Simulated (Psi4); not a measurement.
**BHLYP/aug-cc-pVDZ run of C2H3FO (acetyl fluoride)**

Aim: the vertical singlet–triplet gap of C2H3FO (acetyl fluoride) at BHLYP/aug-cc-pVDZ, from 2 runs. 

The results are computed with Psi4 1.11.

1 further run of the same task is left out (set aside as unsound or not needed).

**What was measured.**

From NIST CCCBDB, for the gas: dipole moment 2.96 D.

The results are compared with them further down.

## (1) Starting point

C2H3FO has 7 atoms, charge 0, and is taken as a singlet. SMILES: `CC(=O)F`. Geometry: relaxed at PBE0-D4/def2-TZVP.

Bond lengths: C1–C2 1.488 Å, C2–O3 1.179 Å, C2–F4 1.351 Å, C1–H5 1.087 Å, C1–H6 1.092 Å, C1–H7 1.092 Å. Angles: C1–C2–O3 129.2°, C1–C2–F4 110.5°, O3–C2–F4 120.2°, C2–C1–H5 109.9°, C2–C1–H6 109.4°, C2–C1–H7 109.4°, H5–C1–H6 110.4°, H5–C1–H7 110.4°, H6–C1–H7 107.3°.

## (2) Energy and forces at BHLYP/aug-cc-pVDZ

input.in reads:

```
memory 1600 mb

molecule molecule1 {
  0 1
  C      0.485310     0.015050     0.443640
  C     -0.694890    -0.034350    -0.460580
  O     -1.835410    -0.165690    -0.191770
  F     -0.310690     0.097630    -1.749400
  H      0.165320    -0.091900     1.476660
  H      1.180650    -0.783140     0.176830
  H      1.009710     0.962410     0.304610
  symmetry c1
}

set {
  puream               true
  e_convergence        1e-09
  d_convergence        1e-08
  scf_type             pk
  dft_radial_points    99
  dft_spherical_points 590
}

E, wfn = gradient("bhhlyp/aug-cc-pVDZ", return_wfn=True)
```

Started as:

```
psi4 input.in input.out -n 1
```

input.out:

```text
[...]
  Running in c1 symmetry.
[...]
  Nuclear repulsion =  119.233300920272825
[...]
  Multiplicity = 1
[...]
  Nalpha       = 16
  Nbeta        = 16
[...]
    Number of basis functions: 119
[...]
   @RKS iter   1:  -252.80642942049755   -4.48789e-01   5.72151e-03 DIIS/ADIIS
[...]
   @RKS iter  11:  -253.00631625275847   -2.43858e-11   7.78127e-09 DIIS
[...]
    Orbital Energies [Eh]
    ---------------------
    Doubly Occupied:
       1A    -25.358763     2A    -19.724963     3A    -10.782961
       4A    -10.632199     5A     -1.420251     6A     -1.232904
       7A     -0.896662     8A     -0.719110     9A     -0.614083
      10A     -0.604607    11A     -0.599036    12A     -0.517759
      13A     -0.510871    14A     -0.488177    15A     -0.450219
      16A     -0.393704
[...]
  @RKS Final Energy:  -253.00631625275847
   => Energetics <=
    Nuclear Repulsion Energy =            119.2333009202728249
    One-Electron Energy =                -583.0425507048150848
    Two-Electron Energy =                 226.8459898612157701
    DFT Exchange-Correlation Energy =     -16.0430563294319875
    Empirical Dispersion Energy =           0.0000000000000000
    VV10 Nonlocal Energy =                  0.0000000000000000
    Total Energy =                       -253.0063162527584666
[...]
 Multipole Moments:
 ------------------------------------------------------------------------------------
     Multipole            Electronic (a.u.)      Nuclear  (a.u.)        Total (a.u.)
 ------------------------------------------------------------------------------------
 L = 1.  Multiply by 2.5417464519 to convert [e a0] to [Debye]
 Dipole X            :         -2.4723998            3.5622939            1.0898941
 Dipole Y            :          0.0475552            0.0173810            0.0649361
 Dipole Z            :         -3.9577223            4.5284685            0.5707462
 Magnitude           :                                                    1.2320053
[...]
  -Total Gradient:
     Atom            X                  Y                   Z
    ------   -----------------  -----------------  -----------------
       1       -0.001503715632    -0.000098911727    -0.000699011003
       2        0.003952173130     0.000544020453    -0.002262501920
       3       -0.005917529546    -0.000761551893     0.002528003555
       4        0.001433903630     0.000176583147    -0.000464853963
       5        0.000287943644    -0.000029040668     0.000791757941
       6        0.000913629201    -0.000367893881     0.000016006776
       7        0.000830525477     0.000537050344     0.000083075629
[...]
```

Wall time 56 s (1 thread of AMD EPYC 7R43 (Zen 3), shared host); peak memory 0.74 GiB.

## (3) The triplet

c2h3fo.xyz reads:

```xyz
7
C2H3FO
C      0.485310     0.015050     0.443640
C     -0.694890    -0.034350    -0.460580
O     -1.835410    -0.165690    -0.191770
F     -0.310690     0.097630    -1.749400
H      0.165320    -0.091900     1.476660
H      1.180650    -0.783140     0.176830
H      1.009710     0.962410     0.304610
```

c2h3fo.py reads:

```python
import psi4

psi4.set_memory(1600000000)
psi4.set_num_threads(1)
psi4.set_output_file('c2h3fo.out', False)

with open('c2h3fo.xyz') as f:
    atoms = ''.join(f.readlines()[2:])
m = psi4.geometry('0 3\n' + atoms + 'symmetry c1\nno_reorient\nno_com')

psi4.set_options({
    'basis': 'aug-cc-pVDZ',
    'reference': 'uks',
    'puream': True,
    'e_convergence': 1e-09,
    'd_convergence': 1e-08,
    'scf_type': 'pk',
    'dft_radial_points': 99,
    'dft_spherical_points': 590,
    'maxiter': 100,
})

energy_value = psi4.gradient("bhhlyp", molecule=m)
print('gradient / Eh bohr^-1')
print(energy_value.np.round(6))
```

Started as:

```
python c2h3fo.py
```

c2h3fo.out, cut to the lines that bear on the results:

```text
[...]
  Running in c1 symmetry.
[...]
  Nuclear repulsion =  119.233300920272839
[...]
  Multiplicity = 3
[...]
  Nalpha       = 17
  Nbeta        = 15
[...]
    Number of basis functions: 119
[...]
   @UKS iter   1:  -252.66171160160181   -3.04071e-01   4.42789e-03 DIIS/ADIIS
[...]
   @UKS iter  15:  -252.81181520068276   -1.29319e-11   7.42908e-09 DIIS
[...]
   @S^2 Observed:                2.010356850E+00
[...]
  @UKS Final Energy:  -252.81181520068276
   => Energetics <=
    Nuclear Repulsion Energy =            119.2333009202728391
    One-Electron Energy =                -582.7965984330202218
    Two-Electron Energy =                 226.8124338182569204
    DFT Exchange-Correlation Energy =     -16.0609515061922821
    Empirical Dispersion Energy =           0.0000000000000000
    VV10 Nonlocal Energy =                  0.0000000000000000
    Total Energy =                       -252.8118152006827586
[...]
 Multipole Moments:
 ------------------------------------------------------------------------------------
     Multipole            Electronic (a.u.)      Nuclear  (a.u.)        Total (a.u.)
 ------------------------------------------------------------------------------------
 L = 1.  Multiply by 2.5417464519 to convert [e a0] to [Debye]
 Dipole X            :         31.2932980          -30.9561517            0.3371463
 Dipole Y            :          0.8892289           -0.8981490           -0.0089201
 Dipole Z            :         29.7169313          -29.1439232            0.5730081
 Magnitude           :                                                    0.6648951
[...]
  -Total Gradient:
     Atom            X                  Y                   Z
    ------   -----------------  -----------------  -----------------
       1        0.012852780936     0.001588720178    -0.004611593931
       2       -0.242071811418    -0.026723163197     0.041414974512
       3        0.219369280969     0.024857460731    -0.046231397012
       4        0.015474540657     0.000215884484     0.017717972553
       5       -0.003816399252    -0.000157899554    -0.002939184042
       6       -0.001308058363     0.004202475439    -0.002379258612
       7       -0.000502945331    -0.003983187063    -0.002978905809
[...]
```

On the terminal:

```text
gradient / Eh bohr^-1
[[ 1.28530e-02  1.58900e-03 -4.61200e-03]
 [-2.42072e-01 -2.67230e-02  4.14150e-02]
 [ 2.19369e-01  2.48570e-02 -4.62310e-02]
 [ 1.54750e-02  2.16000e-04  1.77180e-02]
 [-3.81600e-03 -1.58000e-04 -2.93900e-03]
 [-1.30800e-03  4.20200e-03 -2.37900e-03]
 [-5.03000e-04 -3.98300e-03 -2.97900e-03]]
```

It took 91 s on 1 thread of AMD EPYC 7R43 (Zen 3), shared host; peak memory 0.74 GiB.

## (4) Results

At BHLYP/aug-cc-pVDZ:

```
                                        quantity          value
                           singlet: total energy  -253.00632 Eh
                          singlet: dipole moment         3.13 D
                            singlet: HOMO energy      -10.71 eV
                            singlet: LUMO energy        0.03 eV
                          singlet: HOMO–LUMO gap       10.75 eV
               singlet: largest force on an atom     0.333 eV/Å
                           triplet: total energy  -252.81182 Eh
                          triplet: dipole moment         1.69 D
     triplet: HOMO energy (highest over α and β)       -4.98 eV
      triplet: LUMO energy (lowest over α and β)       -4.23 eV
                                   triplet: ⟨S²⟩          2.010
               triplet: largest force on an atom    12.703 eV/Å
vertical energy of the triplet above the singlet       5.293 eV
```

In words: At this shape the triplet lies 5.29 eV (122 kcal/mol) above the singlet. The largest force (singlet) is 0.33 eV/Å: the shape isn't a stationary point for this species at this level. At BHLYP/aug-cc-pVDZ: The measured dipole moment is 2.96 D (NIST CCCBDB); the computed value is 0.17 D (6 %) too high.
